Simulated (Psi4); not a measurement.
# S2O (Disulfur monoxide) at HSE06/def2-TZVP

What is the energy change on altering one bond length of S2O (Disulfur monoxide) at HSE06/def2-TZVP? Input form: a Python script.

Program for the calculation: Psi4 1.11.

**Experimental background.**

From NIST CCCBDB, for the gas: dipole moment 1.47 D.

How close the calculation comes is told below.

## Step 1: The system as given

The species is S2O (3 atoms), meant as a singlet with charge 0. As SMILES, `O=S=S`. The shape is that of a PBE0-D4/def2-TZVP optimisation.

Bond lengths: O1–S2 1.453 Å, S2–S3 1.880 Å. Angles: O1–S2–S3 117.8°.

## Step 2: Energy and forces at HSE06/def2-TZVP

The input, os2.xyz:

```xyz
3
OS2
O      0.451630     1.204020     0.493170
S      0.529120    -0.205510     0.148940
S     -0.980740    -0.998510    -0.642110
```

The input, os2.py:

```python
import psi4

psi4.set_memory(2200000000)
psi4.set_num_threads(1)
psi4.set_output_file('psi4.out', False)

with open('os2.xyz') as f:
    atoms = ''.join(f.readlines()[2:])
molecule = psi4.geometry('0 1\n' + atoms + 'symmetry c1')

psi4.set_options(dict(puream=True, e_convergence=1e-09, d_convergence=1e-08, scf_type='pk', dft_radial_points=99, dft_spherical_points=590))

result, w = psi4.gradient("hse06/def2-TZVP", molecule=molecule, return_wfn=True)
psi4.oeprop(w, "LOWDIN_CHARGES", "MULLIKEN_CHARGES", "DIPOLE", title="HSE06")
print('gradient / Eh bohr^-1')
print(result.np.round(6))
print(f'energy = {w.energy():.10f} Eh')
```

The run is started by

```
$ python os2.py
```

psi4.out:

```text
[...]
  Running in c1 symmetry.
[...]
  Nuclear repulsion =  142.341724241183556
[...]
  Multiplicity = 1
[...]
  Nalpha       = 20
  Nbeta        = 20
[...]
    Number of basis functions: 105
[...]
   @RKS iter   1:  -871.16443323496560    1.30073e-01   6.92111e-03 ADIIS/DIIS
[...]
   @RKS iter  12:  -871.33131209133523   -5.44560e-11   3.65665e-09 DIIS
[...]
    Orbital Energies [Eh]
    ---------------------
    Doubly Occupied:
       1A    -89.166701     2A    -89.048214     3A    -19.238311
       4A     -8.123399     5A     -8.020462     6A     -6.058130
       7A     -6.056864     8A     -6.052464     9A     -5.954155
      10A     -5.953584    11A     -5.947337    12A     -1.105631
      13A     -0.829804    14A     -0.609778    15A     -0.466562
      16A     -0.458466    17A     -0.458386    18A     -0.316168
      19A     -0.310886    20A     -0.283829
[...]
  @RKS Final Energy:  -871.33131209133523
   => Energetics <=
    Nuclear Repulsion Energy =            142.3417242411835559
    One-Electron Energy =               -1485.8083999169334675
    Two-Electron Energy =                 517.8530033356645390
    DFT Exchange-Correlation Energy =     -45.7176397512498269
    Empirical Dispersion Energy =           0.0000000000000000
    VV10 Nonlocal Energy =                  0.0000000000000000
    Total Energy =                       -871.3313120913352350
[...]
  -Total Gradient:
     Atom            X                  Y                   Z
    ------   -----------------  -----------------  -----------------
       1       -0.000149203269    -0.001043295680    -0.000000000000
       2       -0.000575792694     0.000587838731     0.000000000000
       3        0.000704673165     0.000431463217     0.000000000000
[...]
 Multipole Moments:
 ------------------------------------------------------------------------------------
     Multipole            Electronic (a.u.)      Nuclear  (a.u.)        Total (a.u.)
 ------------------------------------------------------------------------------------
 L = 1.  Multiply by 2.5417464519 to convert [e a0] to [Debye]
 Dipole X            :          0.1225091           -0.0060304            0.1164788
 Dipole Y            :         -0.5638365           -0.0124971           -0.5763335
 Dipole Z            :         -0.0000000            0.0000000           -0.0000000
 Magnitude           :                                                    0.5879861
[...]
  Mulliken Charges: (a.u.)
   Center  Symbol    Alpha    Beta     Spin     Total
       1     O     4.16882  4.16882  0.00000 -0.33764
       2     S     7.77194  7.77194  0.00000  0.45612
       3     S     8.05924  8.05924  0.00000 -0.11848
   Total alpha = 20.00000, Total beta = 20.00000, Total charge = -0.00000
  Lowdin Charges: (a.u.)
   Center  Symbol    Alpha    Beta     Spin     Total
       1     O     4.14734  4.14734  0.00000 -0.29468
       2     S     7.83953  7.83953  0.00000  0.32093
       3     S     8.01313  8.01313  0.00000 -0.02625
[...]
```

The script printed:

```text
gradient / Eh bohr^-1
[[-0.000149 -0.001043 -0.      ]
 [-0.000576  0.000588  0.      ]
 [ 0.000705  0.000431  0.      ]]
energy = -871.3313120913 Eh
```

It took 65 s on 1 thread of Intel Xeon at 2.50GHz (Skylake/Cascade Lake), shared host; peak memory 0.96 GiB.

## Step 3: The distorted shape

The input, job.py:

```python
import psi4

psi4.set_memory('2200 MB')
psi4.set_num_threads(1)
psi4.set_output_file('os2.out', False)

geom = psi4.geometry("""
0 1
O      0.78024335     3.60702041     1.25719133
S      0.99989189    -0.38835762     0.28145581
S     -1.85333000    -1.88691043    -1.21341204
units au
symmetry c1
""")

psi4.set_options({
    'basis': 'def2-TZVP',
    'reference': 'rks',
    'puream': True,
    'e_convergence': 1e-09,
    'd_convergence': 1e-08,
    'scf_type': 'pk',
    'dft_radial_points': 99,
    'dft_spherical_points': 590,
})

energy_value, wavefunction = psi4.gradient("HSE06", molecule=geom, return_wfn=True)
psi4.oeprop(wavefunction, "MAYER_INDICES", "QUADRUPOLE", "LOWDIN_CHARGES")
print('gradient / Eh bohr^-1')
print(energy_value.np.round(6))
print(f'energy = {wavefunction.energy():.10f} Eh')
for k, v in sorted(psi4.core.scalar_variables().items()):
    print(f'{k:45s} {v:18.10f}')
```

The run is started by

```
$ python job.py
```

os2.out:

```text
[...]
  Running in c1 symmetry.
[...]
  Nuclear repulsion =  122.606837795481923
[...]
  Multiplicity = 1
[...]
  Nalpha       = 20
  Nbeta        = 20
[...]
    Number of basis functions: 105
[...]
   @RKS iter   1:  -870.53792242375323    1.02308e-01   1.04127e-02 DIIS/ADIIS
[...]
   @RKS iter  17:  -871.17268234371340   -1.59162e-12   3.83998e-09 DIIS
[...]
    Orbital Energies [Eh]
    ---------------------
    Doubly Occupied:
       1A    -89.168814     2A    -89.102293     3A    -19.229292
       4A     -8.127558     5A     -8.071543     6A     -6.060489
       7A     -6.060470     8A     -6.057731     9A     -6.005275
      10A     -6.004522    11A     -5.998978    12A     -0.904597
      13A     -0.864471    14A     -0.650569    15A     -0.438338
      16A     -0.407913    17A     -0.405014    18A     -0.288772
      19A     -0.279036    20A     -0.276310
[...]
  @RKS Final Energy:  -871.17268234371340
   => Energetics <=
    Nuclear Repulsion Energy =            122.6068377954819226
    One-Electron Energy =               -1446.2733917500208918
    Two-Electron Energy =                 498.0040898925490183
    DFT Exchange-Correlation Energy =     -45.5102182817235459
    Empirical Dispersion Energy =           0.0000000000000000
    VV10 Nonlocal Energy =                  0.0000000000000000
    Total Energy =                       -871.1726823437135181
[...]
  -Total Gradient:
     Atom            X                  Y                   Z
    ------   -----------------  -----------------  -----------------
       1        0.006826062043     0.110040798782    -0.000000000000
       2        0.006331340821    -0.099911545792    -0.000000000001
       3       -0.013151968056    -0.010116188835    -0.000000000000
[...]
 Multipole Moments:
 ------------------------------------------------------------------------------------
     Multipole            Electronic (a.u.)      Nuclear  (a.u.)        Total (a.u.)
 ------------------------------------------------------------------------------------
 L = 1.  Multiply by 2.5417464519 to convert [e a0] to [Debye]
 Dipole X            :         -0.3240015           -0.0062024           -0.3302039
 Dipole Y            :         -1.5221784           -0.0173736           -1.5395519
 Dipole Z            :          0.0000000            0.0000000            0.0000000
 Magnitude           :                                                    1.5745650
 L = 2.  Multiply by 1.3450342976 to convert [e a0^2] to [Debye ang]
 Quadrupole XX       :       -123.1984133          101.3908588          -21.8075545
 Quadrupole XY       :        -95.0158167           94.1080718           -0.9077449
[...]
```

On the terminal:

```text
gradient / Eh bohr^-1
[[ 0.006826  0.110041 -0.      ]
 [ 0.006331 -0.099912 -0.      ]
 [-0.013152 -0.010116 -0.      ]]
energy = -871.1726823437 Eh
CURRENT ENERGY                                   -871.1726823437
CURRENT REFERENCE ENERGY                         -871.1726823437
DD SOLVATION ENERGY                                 0.0000000000
DFT FUNCTIONAL TOTAL ENERGY                      -871.1726823437
DFT TOTAL ENERGY                                 -871.1726823437
DFT VV10 ENERGY                                     0.0000000000
DFT XC ENERGY                                     -45.5102182817
GRID ELECTRONS ALPHA                               19.9999992721
GRID ELECTRONS BETA                                19.9999992721
GRID ELECTRONS TOTAL                               39.9999985442
NUCLEAR REPULSION ENERGY                          122.6068377955
ONE-ELECTRON ENERGY                             -1446.2733917500
PCM POLARIZATION ENERGY                             0.0000000000
PE ENERGY                                           0.0000000000
SCF ITERATION ENERGY                             -871.1726823437
SCF ITERATIONS                                     17.0000000000
SCF TOTAL ENERGY                                 -871.1726823437
TWO-ELECTRON ENERGY                               498.0040898925
XC GRID RADIAL POINTS                              99.0000000000
XC GRID SPHERICAL POINTS                          590.0000000000
XC GRID TOTAL POINTS                           163692.0000000000
```

Wall time 69 s (1 thread of Intel Xeon at 2.50GHz (Skylake/Cascade Lake), shared host); peak memory 0.94 GiB.

## Step 4: Summary of results

Level: HSE06/def2-TZVP.

```
                                                         quantity          value
                                        first shape: total energy  -871.33131 Eh
                                       first shape: dipole moment         1.49 D
                                         first shape: HOMO energy       -7.72 eV
                                         first shape: LUMO energy       -4.30 eV
                                       first shape: HOMO–LUMO gap        3.42 eV
                            first shape: largest force on an atom     0.054 eV/Å
                                    distorted shape: total energy  -871.17268 Eh
                                   distorted shape: dipole moment         4.00 D
                                     distorted shape: HOMO energy       -7.52 eV
                                     distorted shape: LUMO energy       -5.80 eV
                                   distorted shape: HOMO–LUMO gap        1.71 eV
                        distorted shape: largest force on an atom     5.669 eV/Å
energy change with the O1–S2 bond stretched from 1.453 to 2.180 Å       4.317 eV
```

In words: With the O1–S2 bond stretched from 1.453 to 2.180 Å the energy rises by 4.32 eV (416 kJ/mol). The first shape isn't relaxed at this level, so the change isn't measured from a minimum. A restricted reference can't describe the breaking bond well at this length. Experiment gives 1.47 D for the dipole moment (NIST CCCBDB), so the computed value is 0.02 D (1.7 %) too high.
